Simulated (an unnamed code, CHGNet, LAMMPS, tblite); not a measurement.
**Zinc-blende CdTe, equilibrium lattice constant a**

Reference value: 6.48 Å (measured, room temperature, no zero-point or thermal correction; as tabulated in Lucero et al. (2012), arXiv:1111.4515).

```csv
level (code),value (Å),difference (%)
BOP CdTe.bop.table (LAMMPS),6.829,+5.39
IPEA1-xTB (tblite),6.464,-0.25
CHGNet 0.3.0,6.635,+2.39
LDA (unnamed code),6.409,-1.10
PBE (unnamed code),6.618,+2.13
PBEsol (unnamed code),6.489,+0.14
PBE-D3(BJ) (unnamed code),6.517,+0.57
r²SCAN (unnamed code),6.558,+1.20
PBE0 (unnamed code),6.557,+1.19
```

Leaving aside BOP CdTe.bop.table (such potentials are often fitted to it), IPEA1-xTB (doubt noted below): The reference is not for a static lattice or low temperature, so close values are not ranked against it. Off by more than 1.25 %, or 1.75 % on the side where a correction would as a rule narrow the miss (bounds picked here): CHGNet 0.3.0 (+2.39 %), PBE (+2.13 %).

The measured value isn't corrected to a static lattice, so vibrations enter the comparison. A static lattice is as a rule a little smaller than the measured one.  IPEA1-xTB: this parameter set was refitted to ionisation energies, not structures. IPEA1-xTB: the run uses a supercell at the zone centre in place of a k mesh. Cutoffs and k meshes differ between the levels. The unnamed code's density-functional and Hartree–Fock values are scalar-relativistic unless marked +SOC, with PAW data made under PBE.

Empirical potentials (BOP CdTe.bop.table) are fitted to chosen data: where that held the value shown, agreement is built in, and what lay outside the fit can be far off. Machine-learned potentials (CHGNet 0.3.0) are trained on DFT data: a solid inside that data is no test of them.

Differences are worked out from the printed values.

The unnamed code is an electronic-structure program.
